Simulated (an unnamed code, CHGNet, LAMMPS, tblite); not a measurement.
# Ladder of methods for the cohesive energy of zinc-blende CdSe

Reference value: 2.46 eV/atom (measured, temperature not stated, no zero-point or thermal correction; as tabulated in Verma et al. (2010), arXiv:1001.1248).

```csv
level (code),value (eV/atom),cell (Å³/atom),difference (eV/atom)
Stillinger–Weber CdTeZnSeHgS0.sw (LAMMPS),2.52,27.68,+0.06
GFN1-xTB (tblite),2.42,29.73,-0.04
CHGNet 0.3.0,2.36,29.87,-0.10
PBE (unnamed code),2.32,29.73,-0.14
B3LYP (VWN-RPA form) (unnamed code),2.04,30.34,-0.42
```

Leaving aside Stillinger–Weber CdTeZnSeHgS0.sw (doubt noted below), GFN1-xTB (doubt noted below), CHGNet 0.3.0 (doubt noted below): Closest of the ranked levels: PBE (-0.14 eV/atom). Farthest off among them: B3LYP (VWN-RPA form) (-0.42 eV/atom).

Free atoms are spin-polarised, in the lowest state found; at levels without +SOC their spin–orbit coupling is left out. The reference isn't brought to a static lattice, while the calculations are for one, so the differences are not the levels' errors alone.  Stillinger–Weber CdTeZnSeHgS0.sw: the potential file covers more elements than this solid holds. GFN1-xTB: the free atoms are run in the same model without spin, with open shells filled evenly. GFN1-xTB: the energies are free energies with Fermi filling at 1000 K, whose electronic entropy lowers the open-shell Se atom and so the cohesive energy; the small difference from the reference is thus no sign of accuracy. GFN1-xTB: the method was fitted mainly to molecules. GFN1-xTB: the run uses a supercell at the zone centre in place of a k mesh. CHGNet 0.3.0: free atoms can lie outside what these potentials were trained on. CHGNet 0.3.0: the energies of CHGNet 0.3.0 can hold anion corrections fitted to measured formation enthalpies. Each level is taken at its own relaxed cell. Cutoffs and k meshes differ between the levels. The unnamed code's density-functional and Hartree–Fock values are scalar-relativistic unless marked +SOC, with PAW data made under PBE.

Empirical potentials (Stillinger–Weber CdTeZnSeHgS0.sw) are fitted to chosen data: where that held the value shown, agreement is built in, and what lay outside the fit can be far off. Machine-learned potentials (CHGNet 0.3.0) are trained on DFT data: a solid inside that data is no test of them.

Differences are worked out from the printed values.

The unnamed code is a first-principles code.
